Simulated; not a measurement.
**Question.** SnSe in space group Pnma (No. 62; Sn on 4c, Se on 4c) is relaxed with DFT-r²SCAN+D4 with PAW potentials. What lattice parameters of the conventional cell result?

**Answer.** a = 11.673 Å, b = 4.123 Å, c = 4.650 Å.

**Question.** Give the free coordinates with the occupied sites.

**Answer.** In one choice of origin and axes:

| atom | site | symmetry | x | y | z |
|---|---|---|---|---|---|
| Sn | 4c | .m. | 0.1209 | 0.7500 | 0.1228 |
| Se | 4c | .m. | 0.1472 | 0.2500 | 0.5146 |

**Question.** Is it a metal or does it have a gap at this level?

**Answer.** A gap of 0.98 eV, indirect.

Measured, for comparison: gap (eV) 0.91 [compiled measured gap; temperature not stated; as given in Manish Kothakonda, Aaron D. Kaplan, Eric B. Isaacs et al., ACS Materials Au (2022), arXiv:2208.02841] against 0.98 (0.95 with spin–orbit coupling); HSE06 1.13. The calculation is for a static lattice.

The cell was relaxed with r²SCAN+D4 under the symmetry of its start. Scalar-relativistic: spin–orbit coupling is off unless named, which matters more the heavier the elements.

Potentials: the earlier of the program's two PAW sets. The files were generated under PBE; for other functionals the program regenerates the frozen cores, and for LDA and PBEsol the local potential too.
